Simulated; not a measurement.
# MgHO (doublet): wave-function methods side by side at scale of all distances = 1.000, 6-31G, part 2 of 2

Gaussian basis; 6-31G, core rule «outside noble gas», up to 6 orbitals frozen. The steps go on from the part before.

**9. CISDTQ**

in.yaml reads:

```yaml
crystal:
  periodic: [false, false, false]
  atoms:
    - {symbol: O, position_ang: [0.000000, 0.000000, 0.273500]}
    - {symbol: Mg, position_ang: [0.000000, 0.000000, -1.494800]}
    - {symbol: H, position_ang: [0.000000, 0.000000, 1.221300]}
basis:
  gaussian: {orbitals: 6-31G}
magnetization: {spin_polarized: false, initial_magnetization: 1}
correlation: {active_space: {ras: {orbitals: [4, 1, 13], electrons: 9, max_holes: 4, max_particles: 4}, fixed_orbitals: true}}
```

Launch:

```bash
> dft run in.yaml --threads 1 --pin off --events-out ev --progress --plain --max-ram 2393MiB
```

Standard output:

```text
Functional definition: HF
  name "HF"
  cite "Fock, Z. Phys. 61, 126 (1930) doi:10.1007/BF01340294"
  parent pbe
  exchange = exact_x
  correlation = 0
244 factors; integrals over basis functions are off by at most 3.3e-4 eV
mean field evaluation 1: about -7480.6961 eV, gradient 4.0e1 eV
mean field evaluation 2: about -7480.7112 eV, gradient 4.0e1 eV
mean field evaluation 4: about -7484.2567 eV, gradient 1.3e0 eV
mean field evaluation 8: about -7484.2787 eV, gradient 6.5e-4 eV
mean field evaluation 16: about -7480.7948 eV, gradient 2.3e0 eV
mean field -7484.27872388 eV, -275.0421700763 hartree, gradient 4.4e-6 eV, S^2 0.750000; 3 other end points of the search recorded, 0 dependent functions left out
reference -7484.27872388 eV, -275.0421700763 hartree; 11, 10 occupied and 13, 14 virtual orbitals, 244 factors
state -7488.09227109 eV, -275.1823153515 hartree
Total energy: -7488.09227109 eV, -275.1823153515 hartree
```

Run time: 5.5 s. Hardware: 1 thread of Arm Neoverse V1, shared host.

From the report: 254,032 determinants.

**10. CCSDTQ on ROHF**

Edit in.yaml of step 9 so:

```diff
@@ -9,2 +9,2 @@
 magnetization: {spin_polarized: false, initial_magnetization: 1}
-correlation: {active_space: {ras: {orbitals: [4, 1, 13], electrons: 9, max_holes: 4, max_particles: 4}, fixed_orbitals: true}}
+correlation: {method: ccsdtq, electrons: outside_noble_gas}
```

Same command.

Standard output (excerpt; [...] marks lines left out):

```text
Functional definition: HF
  name "HF"
  cite "Fock, Z. Phys. 61, 126 (1930) doi:10.1007/BF01340294"
  parent pbe
[...]
438 factors; integrals over basis functions are off by at most 1.2e-7 eV
[...]
mean field -7484.27877580 eV, -275.0421719843 hartree, gradient 4.3e-6 eV, S^2 0.750000; 3 other end points of the search recorded, 0 dependent functions left out
[...]
6 core orbitals not correlated: weight in the atoms' cores, before any rotation towards them, 1.000 or more for the frozen orbitals, at most 0.000 for the correlated occupied ones
reference -7484.27877580 eV, -275.0421719843 hartree; 5, 4 occupied and 13, 14 virtual orbitals, 438 factors
second order -3.64011029 eV of doubles, -0.00277686 eV of singles
cycle   1  -3.57277497 eV  change    7.0e-2 eV  update   7.9e-2
[...]
cycle  20  -3.82250246 eV  change   -6.6e-8 eV  update   9.9e-7
Total energy: -7488.10127826 eV, -275.1826463588 hartree
```

Run time: 35 s. Hardware: 1 thread of Arm Neoverse V1, shared host; peak memory 0.31 GiB.

From the report: correlation -3.8225 eV; T1 0.023; largest double amplitude 0.05.

**11. CASSCF and MRCISD+Q, 3 electrons in 3 orbitals**

Edit in.yaml of step 10 so:

```diff
@@ -9,2 +9,2 @@
 magnetization: {spin_polarized: false, initial_magnetization: 1}
-correlation: {method: ccsdtq, electrons: outside_noble_gas}
+correlation: {method: fic_mrcisd_q, electrons: outside_noble_gas, active_space: {window: {electrons: 3, orbitals: 3}}}
```

Launched as before.

Standard output (excerpt; [...] marks lines left out):

```text
Functional definition: HF
  name "HF"
  cite "Fock, Z. Phys. 61, 126 (1930) doi:10.1007/BF01340294"
  parent pbe
[...]
244 factors; integrals over basis functions are off by at most 3.3e-4 eV
[...]
mean field -7484.27872388 eV, -275.0421700763 hartree, gradient 4.4e-6 eV, S^2 0.750000; 3 other end points of the search recorded, 0 dependent functions left out
reference -7484.27872388 eV, -275.0421700763 hartree; 11, 10 occupied and 13, 14 virtual orbitals, 244 factors
state -7484.83182222 eV, -275.0624960654 hartree
contracted CI cycle   1: correlation 0.00000000 eV, 0.0000000000 hartree, residual 1.69e1 eV
contracted CI cycle   2: correlation -2.89149195 eV, -0.1062603693 hartree, residual 3.09e0 eV
contracted CI cycle   3: correlation -3.04652182 eV, -0.1119576119 hartree, residual 1.13e0 eV
contracted CI cycle   4: correlation -3.06951856 eV, -0.1128027264 hartree, residual 3.89e-1 eV
[...]
contracted CI cycle   4: correlation -3.24171335 eV, -0.1191307683 hartree, residual 4.23e-1 eV
contracted CI cycle   5: correlation -3.24562566 eV, -0.1192745429 hartree, residual 1.81e-1 eV
contracted CI cycle   6: correlation -3.24627826 eV, -0.1192985258 hartree, residual 6.78e-2 eV
contracted CI cycle   7: correlation -3.24636215 eV, -0.1193016085 hartree, residual 2.53e-2 eV
contracted CI cycle   8: correlation -3.24637607 eV, -0.1193021202 hartree, residual 1.05e-2 eV
contracted CI cycle   9: correlation -3.24637842 eV, -0.1193022065 hartree, residual 4.38e-3 eV
contracted CI cycle  10: correlation -3.24637879 eV, -0.1193022199 hartree, residual 1.59e-3 eV
contracted CI cycle  11: correlation -3.24637883 eV, -0.1193022217 hartree, residual 6.27e-4 eV
state -7484.64316963 eV, -275.0555632107 hartree; corrected -7488.04048664 eV, -275.1804123080 hartree
state -7484.83182222 eV, -275.0624960654 hartree; corrected -7488.04385041 eV, -275.1805359242 hartree
Total energy: -7488.04385041 eV, -275.1805359242 hartree
```

It took 0.78 s on 1 thread of Arm Neoverse V1, shared host.

From the report: 9 determinants; active occupations 1.98, 1.00, 0.02.

**12. CASSCF and NEVPT2, 3 electrons in 3 orbitals**

Edit in.yaml of step 11 so:

```diff
@@ -9,2 +9,2 @@
 magnetization: {spin_polarized: false, initial_magnetization: 1}
-correlation: {method: fic_mrcisd_q, electrons: outside_noble_gas, active_space: {window: {electrons: 3, orbitals: 3}}}
+correlation: {method: sc_nevpt2, electrons: outside_noble_gas, active_space: {window: {electrons: 3, orbitals: 3}}}
```

The command is unchanged.

Standard output (excerpt; [...] marks lines left out):

```text
Functional definition: HF
  name "HF"
  cite "Fock, Z. Phys. 61, 126 (1930) doi:10.1007/BF01340294"
  parent pbe
[...]
244 factors; integrals over basis functions are off by at most 3.3e-4 eV
[...]
mean field -7484.27872388 eV, -275.0421700763 hartree, gradient 4.4e-6 eV, S^2 0.750000; 3 other end points of the search recorded, 0 dependent functions left out
reference -7484.27872388 eV, -275.0421700763 hartree; 11, 10 occupied and 13, 14 virtual orbitals, 244 factors
state -7484.83182222 eV, -275.0624960654 hartree
state -7484.83182222 eV, -275.0624960654 hartree; corrected -7487.97762509 eV, -275.1781021887 hartree
state -7484.64316963 eV, -275.0555632107 hartree
state -7484.64316963 eV, -275.0555632107 hartree; corrected -7487.96676783 eV, -275.1777031916 hartree
state -7484.83182222 eV, -275.0624960654 hartree; corrected -7487.97762509 eV, -275.1781021887 hartree
Total energy: -7487.97762509 eV, -275.1781021887 hartree
```

Run time: 0.51 s. Hardware: 1 thread of Arm Neoverse V1, shared host.

From the report: 9 determinants; active occupations 1.98, 1.00, 0.02.

**13. Full CI**

Edit in.yaml of step 12 so:

```diff
@@ -9,2 +9,2 @@
 magnetization: {spin_polarized: false, initial_magnetization: 1}
-correlation: {method: sc_nevpt2, electrons: outside_noble_gas, active_space: {window: {electrons: 3, orbitals: 3}}}
+correlation: {method: fci, electrons: outside_noble_gas}
```

Launched as before.

Standard output:

```text
Functional definition: HF
  name "HF"
  cite "Fock, Z. Phys. 61, 126 (1930) doi:10.1007/BF01340294"
  parent pbe
  exchange = exact_x
  correlation = 0
438 factors; integrals over basis functions are off by at most 1.2e-7 eV
mean field evaluation 1: about -7480.6961 eV, gradient 4.0e1 eV
mean field evaluation 2: about -7480.7113 eV, gradient 4.0e1 eV
mean field evaluation 4: about -7484.2568 eV, gradient 1.3e0 eV
mean field evaluation 8: about -7484.2788 eV, gradient 6.5e-4 eV
mean field evaluation 16: about -7480.7949 eV, gradient 2.3e0 eV
mean field -7484.27877580 eV, -275.0421719843 hartree, gradient 4.3e-6 eV, S^2 0.750000; 3 other end points of the search recorded, 0 dependent functions left out
mean field evaluation 32: about -7484.2832 eV, gradient 2.1e-1 eV
6 core orbitals not correlated: weight in the atoms' cores, before any rotation towards them, 1.000 or more for the frozen orbitals, at most 0.000 for the correlated occupied ones
reference -7484.27877580 eV, -275.0421719843 hartree; 5, 4 occupied and 13, 14 virtual orbitals, 438 factors
state -7488.10111174 eV, -275.1826402394 hartree
Total energy: -7488.10111174 eV, -275.1826402394 hartree
```

Run time: 68 s. Hardware: 1 thread of Arm Neoverse V1, shared host; peak memory 0.75 GiB.

From the report: 6,551,776 determinants, symmetry A1.

**14. Natural occupations**

Natural occupations of the FCI state about the gap (report; correlated orbitals 1 to 10): 1.986, 1.969, 1.968, 1.968, 0.997, 0.027, 0.027, 0.026, 0.017, 0.003. The count of effectively unpaired electrons, Σ n²(2 − n)², is 1.02; a single determinant of this spin has 1.

**15. Misses and costs**

The yardstick is full CI for this spin, exact in this basis with these frozen cores. Rows without a time come out of other runs: HF, MP2 and CCSD of CCSD(T), CCSDT of CCSDT(Q), CASSCF and MRCISD of the multireference runs. The times of RCCSD(T), UCCSD(T) include forces.

Differences are taken before rounding.

```
       method  energy from the lowest RHF (meV)  from FCI (meV)    time
          RHF                               0.0         +3822.4        
          UHF                              -5.8         +3816.6        
         RMP2                           -3642.8          +179.6        
         UMP2                           -3648.9          +173.5        
         CISD                           -3578.9          +243.5  0.69 s
        RCCSD                           -3750.3           +72.1        
        UCCSD                           -3750.4           +72.0        
     RCCSD(T)                           -3802.4           +20.0   0.6 s
     UCCSD(T)                           -3803.0           +19.3  0.75 s
      BCCD(T)                           -3804.8           +17.6   0.6 s
       RCCSDT                           -3809.4           +13.0        
       UCCSDT                           -3809.9           +12.5        
       CISDTQ                           -3813.5            +8.8   5.5 s
    RCCSDT(Q)                           -3822.9            -0.5   3.5 s
    UCCSDT(Q)                           -3825.7            -3.3   3.2 s
      RCCSDTQ                           -3822.6            -0.2    35 s
  CASSCF pair                            -553.1         +3269.3        
  NEVPT2 pair                           -3698.9          +123.5  0.51 s
  MRCISD pair                           -3625.7          +196.7        
MRCISD+Q pair                           -3765.1           +57.3  0.78 s
          FCI                           -3822.4               0    68 s
```

Among the levels timed on like hardware and quicker than the yardstick, those that no quicker one beats, quickest first: NEVPT2 pair (0.51 s, +123.5 meV); BCCD(T) (0.6 s, +17.6 meV); UCCSDT(Q) (3.2 s, -3.3 meV); RCCSDT(Q) (3.5 s, -0.5 meV); RCCSDTQ (35 s, -0.2 meV). Runs this short are mostly start-up, so their order is noise.

**16. What came out**

What follows sums up all 2 parts.

| quantity | value |
| --- | --- |
| FCI below the RHF energy | -3.8224 eV |
| RMP2 from FCI | +179.6 meV |
| UMP2 from FCI | +173.5 meV |
| RCCSD from FCI | +72.1 meV |
| RCCSD(T) from FCI | +20.0 meV |
| UCCSD(T) from FCI | +19.3 meV |
| RCCSDT(Q) from FCI | -0.5 meV |
| UCCSDT(Q) from FCI | -3.3 meV |
| NEVPT2 pair from FCI | +123.5 meV |
| MRCISD+Q pair from FCI | +57.3 meV |
| levels within 1 kcal/mol (43 meV) | RCCSD(T), UCCSD(T), BCCD(T), RCCSDT, UCCSDT, CISDTQ, RCCSDT(Q), UCCSDT(Q), RCCSDTQ |
| T1 diagnostic | 0.025 |
| effectively unpaired electrons | 1.02 |

What this shows: RCCSD(T) lands +20.0 meV from the yardstick (0.5 % of the correlation energy). UCCSDT(Q) falls below full CI: unrestricted runs freeze a spin-polarised core, another one than full CI's, and coupled cluster isn't variational. One determinant dominates. Of the multireference levels listed MRCISD+Q pair comes nearest in total energy (+57.3 meV), which doesn't show that its space is the better one. These misses are within one basis, not against nature; the frozen cores of restricted and unrestricted runs differ, which can shift their rows.
